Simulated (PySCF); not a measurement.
**C₅H₉F: NMR shifts**

Aim: predict the NMR shifts of C₅H₉F (`FC1CCCC1`).

Computed with PySCF 2.14.0, with density-fitted response routines of our own, on a single molecule in the gas phase. Atoms count from 0, in the outputs and in this text.

### Step 1. The starting structure

15 atoms, charge 0, multiplicity 1; geometry from: GFN2-xTB.

Bonds of the start (Å): F0–C1 1.38, C1–C2 1.54, C2–C3 1.53, C3–C4 1.53, C4–C5 1.53, C5–C1 1.53, C1–H6 1.10, C2–H7 1.09, C2–H8 1.09, C3–H9 1.09, C3–H10 1.09, C4–H11 1.09, C4–H12 1.09, C5–H13 1.09, C5–H14 1.09.

### Step 2. Nuclear shieldings: PBE0/pcSseg-1

What the job is given:

```
{"job": {"kind": "nmr", "xc": "PBE0", "basis": "pcSseg-1"}, "charge": 0, "multiplicity": 1}
F      1.055105    -1.774095    -1.013693
C      0.756607    -1.010567     0.102391
C      1.195024     0.443120    -0.133154
C     -0.057571     1.294706     0.091881
C     -1.202333     0.356850    -0.282388
C     -0.759638    -0.975433     0.319614
H      1.289848    -1.495179     0.926940
H      2.017252     0.732658     0.518717
H      1.531891     0.530823    -1.166590
H     -0.046585     2.205184    -0.504614
H     -0.138595     1.573535     1.143907
H     -1.270808     0.269723    -1.367408
H     -2.164720     0.688446     0.103505
H     -1.235530    -1.834836    -0.149345
H     -0.974361    -0.996946     1.388323
```

Level: GIAO PBE0/pcSseg-1 NMR shielding, non-relativistic, gas phase.

Predict these results of the whole session: 13C shifts against TMS (PBE0/pcSseg-1, means over atoms taken as alike); 1H shifts against TMS (PBE0/pcSseg-1, means over atoms taken as alike); 19F shifts against CFCl3 (PBE0/pcSseg-1).

As calculated:

| quantity | value |
| --- | --- |
| 13C shifts against TMS (PBE0/pcSseg-1, means over atoms taken as alike) | 98.3, 38.6, 29.3 ppm |
| 1H shifts against TMS (PBE0/pcSseg-1, means over atoms taken as alike) | 5.32, 2.02, 1.93, 1.82, 1.45 ppm |
| 19F shifts against CFCl3 (PBE0/pcSseg-1) | -189.5 ppm |
| measured, and computed on the same scale | C1 δ 95.5, 98.3; C2 δ 32.8, 38.6; C3 δ 22.5, 29.3 ppm |

**Reading.** H6 (hydrogen on an sp3 CH bonded to F) lies farthest downfield among hydrogen, at 5.32 ppm; its carbon carries F, an electronegative neighbour. At PBE0/pcSseg-1: The widest tensor belongs to F0: span 119 ppm, with a paramagnetic part of -113 ppm. Against the measured 13C shifts the unscaled results are off by 5.1 ppm on average (signed mean +5.1, 3 signals). Vibration, temperature and solvent are missing from the calculation, and it holds one conformer, so part of the miss against the measured shifts is not the functional's.

**Sources of the measured values.**

From Pretsch, Buehlmann, Badertscher, Structure Determination of Organic Compounds, 4th ed. (2009), for a solution: 13C shift of C1 against TMS 95.5 ppm; 13C shift of C2, C5 against TMS 32.8 ppm; 13C shift of C3, C4 against TMS 22.5 ppm.

The PBE0/pcSseg-1 NMR shielding run behind this (15 atoms in its input) took 14 s of wall time on one thread (processor not recorded).
